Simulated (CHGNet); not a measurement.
1T (CdI2-type) ZrS2

These are the machine-learned potential CHGNet 0.3.0 (trained on PBE and PBE+U data) values and carry that method's errors.

Cell (relaxed at this level):

```cif
data_S2Zr
_chemical_formula_sum 'Zr1 S2'
_space_group_name_H-M_alt 'P 1'
_space_group_IT_number 1
_cell_length_a 3.67219
_cell_length_b 3.67219
_cell_length_c 6.77283
_cell_angle_alpha 90.000
_cell_angle_beta 90.000
_cell_angle_gamma 120.000
loop_
_space_group_symop_operation_xyz
  'x, y, z'
loop_
_atom_site_label
_atom_site_type_symbol
_atom_site_fract_x
_atom_site_fract_y
_atom_site_fract_z
_atom_site_occupancy
Zr1 Zr 0.00000 0.00000 0.00000 1
S1 S 0.33333 0.66667 0.21812 1
S2 S 0.66667 0.33333 0.78188 1
```

For 1T (CdI2-type) ZrS2, the lattice constant a is 3.672 Å and the c axis length comes out as 6.773 Å.

Measured, for comparison: lattice constant a 3.662 Å (temperature not stated, no zero-point or thermal correction; as tabulated in Björkman (2014), arXiv:1406.2436); lattice parameter c 5.805 Å (temperature not stated, zero-point anharmonic expansion removed (computed with revB86b-DF2); no thermal correction; as tabulated in Björkman (2014), arXiv:1406.2436). Computed (rounded) less measured: lattice constant a +0.3 %, lattice parameter c +16.7 %.

A machine-learned potential is trained on density-functional data: it inherits that level's misses and adds fitting errors of its own.

Note: the model gives imaginary modes for this phase (in the spectrum interpolated from a supercell); the model's c/a of 1.84 is far from the 1.59 of the starting cell; this model's volume lies 17 % above that of the starting cell (a measured, published or database cell).
